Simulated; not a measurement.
# C₂H₃ClF₂: a spread of methods and bases, part 2 of 2

Gaussian basis; the settings change from run to run.

**9. B3LYP/pcseg-2**

Options: unrestricted orbitals, atoms shaken by 0.08 Å, a grid of angular degree 11, finite nuclei, relativity set to none, high accuracy.

Contents of in.yaml:

```yaml
crystal:
  periodic: [false, false, false]
  atoms:
    - {symbol: C, position_ang: [-0.639084, -0.351015, 0.396910]}
    - {symbol: C, position_ang: [0.582512, -0.025153, -0.411145]}
    - {symbol: F, position_ang: [1.706190, 0.020058, 0.248595]}
    - {symbol: F, position_ang: [0.730654, -0.553638, -1.482020]}
    - {symbol: Cl, position_ang: [0.233878, 1.881513, -0.755842]}
    - {symbol: H, position_ang: [-0.532678, 0.277469, 1.527921]}
    - {symbol: H, position_ang: [-0.279631, -1.460773, 0.571114]}
    - {symbol: H, position_ang: [-1.520632, -0.193039, 0.011640]}
basis:
  gaussian: {orbitals: pcseg-2, final_grid: {core_spheres: 5, valence_spheres: 4, degree: 11}, nuclear_model: gaussian}
magnetization: {spin_polarized: true, initial_magnetization: 0}
hamiltonian: {xc: {name: B3LYP}, pseudopotentials: {relativity: none}}
accuracy: high
output: {forces: true}
```

Launch:

```sh
> dft run in.yaml --threads 2 --pin off --events-out ev --progress --plain --max-ram 4352MiB
```

What it wrote:

```text
Functional definition: B3LYP
  name "B3LYP"
  cite "Stephens, Devlin, Chabalowski & Frisch, J. Phys. Chem. 98, 11623 (1994) doi:10.1021/j100096a001"
  cite "Becke, Phys. Rev. A 38, 3098 (1988) doi:10.1103/PhysRevA.38.3098"
  cite "Lee, Yang & Parr, Phys. Rev. B 37, 785 (1988) doi:10.1103/PhysRevB.37.785"
  cite "Vosko, Wilk & Nusair, Can. J. Phys. 58, 1200 (1980) doi:10.1139/p80-159"
  parameter a0 = 0.2
  parameter ax = 0.72
  parameter ac = 0.81
  exchange = (1 - a0 - ax)*slater_x + ax*b88_x + a0*exact_x
  correlation = (1 - ac)*vwn_rpa_c + ac*lyp_c
3542 factors; integrals over basis functions are off by at most 3.8e-9 eV
mean field evaluation 1: about -20076.2311 eV, gradient 3.8e1 eV
mean field evaluation 2: about -20074.1342 eV, gradient 4.1e1 eV
mean field evaluation 4: about -20081.7986 eV, gradient 1.4e0 eV
mean field evaluation 8: about -20081.9835 eV, gradient 4.4e-1 eV
mean field evaluation 16: about -20081.9843 eV, gradient 3.3e-5 eV
mean field -20081.98432644 eV, -737.9993119389 hartree, gradient 7.3e-8 eV, S^2 0.000000; 0 other end points of the search recorded, 0 dependent functions left out
the calculation of the forces begins
reference -20081.98436173 eV, -737.9993132356 hartree; 25, 25 occupied and 171, 171 virtual orbitals, 3542 factors
Total energy: -20081.98436173 eV, -737.9993132356 hartree
Atom 0 at    -0.639084    -0.351015     0.396910 Å, force     7.474347    -2.020047     6.089006 eV/Å
Atom 1 at     0.582512    -0.025153    -0.411145 Å, force    -2.918757     6.511215     4.755160 eV/Å
Atom 2 at     1.706190     0.020058     0.248595 Å, force     1.270722    -0.709244     1.115263 eV/Å
Atom 3 at     0.730654    -0.553638    -1.482020 Å, force     0.673940    -3.611808    -6.077590 eV/Å
Atom 4 at     0.233878     1.881513    -0.755842 Å, force     0.284312     0.058997    -0.473198 eV/Å
Atom 5 at    -0.532678     0.277469     1.527921 Å, force    -0.391119    -2.122796    -3.434657 eV/Å
Atom 6 at    -0.279631    -1.460773     0.571114 Å, force    -1.940450     1.388414     0.362488 eV/Å
Atom 7 at    -1.520632    -0.193039     0.011640 Å, force    -4.452995     0.505268    -2.336472 eV/Å
Dipole moment:    -0.251160    -0.528967     0.206939 e Å
```

Run time: 27 s. Hardware: 2 threads of Intel Xeon Platinum 8259CL at 2.50GHz, shared host; peak memory 1.3 GiB.

Largest force 9.850 eV/Å, dipole 2.98 D, ⟨S²⟩ 0.000.

**10. B2GP-PLYP/cc-pVTZ**

Contents of in.yaml:

```yaml
crystal:
  periodic: [false, false, false]
  atoms:
    - {symbol: C, position_ang: [-0.580477, -0.312824, 0.470182]}
    - {symbol: C, position_ang: [0.536630, 0.172637, -0.402853]}
    - {symbol: F, position_ang: [1.725505, 0.007235, 0.199479]}
    - {symbol: F, position_ang: [0.583813, -0.518182, -1.553560]}
    - {symbol: Cl, position_ang: [0.364437, 1.898593, -0.808009]}
    - {symbol: H, position_ang: [-0.589641, 0.249859, 1.401950]}
    - {symbol: H, position_ang: [-0.416823, -1.371037, 0.680705]}
    - {symbol: H, position_ang: [-1.531245, -0.183380, -0.043795]}
basis:
  gaussian: {orbitals: cc-pVTZ}
hamiltonian: {xc: {name: B2GP-PLYP}}
output: {forces: true}
```

Same command.

What it wrote:

```text
Functional definition: B2GP-PLYP
  name "B2GP-PLYP"
  cite "Karton, Tarnopolsky, Lamère, Schatz & Martin, J. Phys. Chem. A 112, 12868 (2008) doi:10.1021/jp801805p"
  cite "Becke, Phys. Rev. A 38, 3098 (1988) doi:10.1103/PhysRevA.38.3098"
  cite "Lee, Yang & Parr, Phys. Rev. B 37, 785 (1988) doi:10.1103/PhysRevB.37.785"
  parameter a = 0.65
  parameter c = 0.36
  exchange = (1 - a)*b88_x + a*exact_x
  correlation = (1 - c)*lyp_c + c*(mp2_os + mp2_ss)
1164 factors; integrals over basis functions are off by at most 9.4e-4 eV
mean field evaluation 1: about -20057.4343 eV, gradient 4.2e1 eV
mean field evaluation 2: about -20057.5827 eV, gradient 4.2e1 eV
mean field evaluation 4: about -20060.7753 eV, gradient 4.0e0 eV
mean field evaluation 8: about -20060.8116 eV, gradient 1.9e-1 eV
mean field evaluation 16: about -20060.8117 eV, gradient 7.6e-5 eV
mean field -20060.81172642 eV, -737.2212332393 hartree, gradient 3.8e-6 eV, S^2 0.000000; 0 other end points of the search recorded, 0 dependent functions left out
9 core orbitals not correlated: weight in the atoms' cores, before any rotation towards them, 1.000 or more for the frozen orbitals, at most 0.000 for the correlated occupied ones
reference -20060.81182485 eV, -737.2212368567 hartree; 16, 16 occupied and 171, 171 virtual orbitals, 1164 factors
second order -31.80928345 eV of doubles, -0.00000000 eV of singles
the calculation of the forces begins
Total energy: -20072.26316689 eV, -737.6420659147 hartree
Atom 0 at    -0.580477    -0.312824     0.470182 Å, force    -0.143083    -0.087484     0.119401 eV/Å
Atom 1 at     0.536630     0.172637    -0.402853 Å, force    -0.022431    -0.034023     0.024825 eV/Å
Atom 2 at     1.725505     0.007235     0.199479 Å, force     0.051931    -0.021924     0.045824 eV/Å
Atom 3 at     0.583813    -0.518182    -1.553560 Å, force    -0.010951    -0.050850    -0.050728 eV/Å
Atom 4 at     0.364437     1.898593    -0.808009 Å, force    -0.012231     0.132732    -0.031810 eV/Å
Atom 5 at    -0.589641     0.249859     1.401950 Å, force     0.006407    -0.086079    -0.145393 eV/Å
Atom 6 at    -0.416823    -1.371037     0.680705 Å, force    -0.019756     0.167613    -0.037349 eV/Å
Atom 7 at    -1.531245    -0.183380    -0.043795 Å, force     0.150114    -0.019986     0.075230 eV/Å
Dipole moment:    -0.331314    -0.147631     0.260020 e Å
```

Wall time 15 s (2 threads of Intel Xeon Platinum 8259CL at 2.50GHz, shared host); peak memory 0.63 GiB.

Largest force 0.206 eV/Å, dipole 2.14 D.

**11. The runs in one table**

| level | charge | multiplicity | geometry | functions | energy (eV) | time |
| --- | --- | --- | --- | --- | --- | --- |
| CAM-B3LYP/cc-pVTZ | 0 | 1 | relaxed, point charge | 196 | -20081.609 | 27 s |
| SPW92/6-31G* | 0 | 1 | relaxed | 85 | -19984.261 | 0.75 s |
| HSE06/6-31G* | 1 | 2 | relaxed | 85 | -20054.858 | 8.5 s |
| wB97/cc-pVDZ | 0 | 3 | shaken | 89 | -20069.591 | 80 s |
| revPBE/aug-pcseg-2 | 0 | 1 | shaken | 303 | -20071.292 | 7.5 s |
| PBE-QIDH/def2-TZVP | 0 | 1 | relaxed, point charge | 179 | -20068.043 | 7 s |
| B2PLYP/ANO-RCC-VTZP | 0 | 1 | relaxed | 196 | -20119.693 | 41 s |
| B3LYP/pcseg-2 | 0 | 1 | shaken | 196 | -20081.984 | 27 s |
| B2GP-PLYP/cc-pVTZ | 0 | 1 | relaxed | 196 | -20072.263 | 15 s |

**12. Outcome**

This closing draws on all 2 parts.

| quantity | value |
| --- | --- |
| runs | 9 |
| quickest | SPW92/6-31G*, 0.75 s |
| slowest | wB97/cc-pVDZ, 80 s |
| spread of total energies, same state and geometry | 135.4 eV |
| dipole, same state and geometry | 2.14 to 2.22 D |

**Reading.** wB97/cc-pVDZ took 106 times as long as SPW92/6-31G*. The jobs differ in tasks and options as well as level. The totals spread over 135 eV; they can't be compared across methods or bases. Some of these runs are scalar-relativistic and others not, which shifts the totals of all-electron atoms past neon by eV; core potentials, where a basis has them, take the core out of the total altogether. At the PBE0-D4/def2-TZVP geometry and in the same state, runs without warnings or point charges leave forces up to 0.33 eV/Å (B2PLYP/ANO-RCC-VTZP), against 19.7 eV/Å where the atoms were moved.
